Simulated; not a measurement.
According to PBE in a plane-wave PAW code, BeTe in the zinc blende structure (F-43m) relaxes to a = 5.664 Å. Be has 4 nearest neighbours from 2.45 Å (tetrahedral); Te has 4 nearest neighbours from 2.45 Å (tetrahedral). Against the elements it lies at -0.36 eV/atom, with no fitted shifts.

The Kohn–Sham gap is 2.03 eV (indirect). The valence maximum lies at Γ and the conduction minimum at X (3 equivalent valleys). Gap from PBE with spin–orbit coupling: 1.74 eV. The electron mass is 0.26, 0.26, 1.9 mₑ (principal values).

The bulk modulus is 56.4 GPa.

Measured, for comparison: gap (eV) 2.80 [temperature not stated; as given in arXiv:1807.05623] against 2.03 (1.74 with spin–orbit coupling); a (Å) 5.626 [temperature not stated; as given in Fabio Bernardini, Maria Peressi, Vincenzo Fiorentini, Physical review. B, Condensed matter (2000), arXiv:cond-mat/0007180] against 5.664; B₀ (GPa) 67.0 [room temperature; as given in arXiv:2303.01780] against 56.4. The calculation is for a static lattice.

Symmetry was held in the PBE relaxation. The references are the lowest solids computed at this level, not always the standard phases. Spin–orbit coupling is left out wherever it is not named.

Potentials: the earlier of the program's two PAW sets.
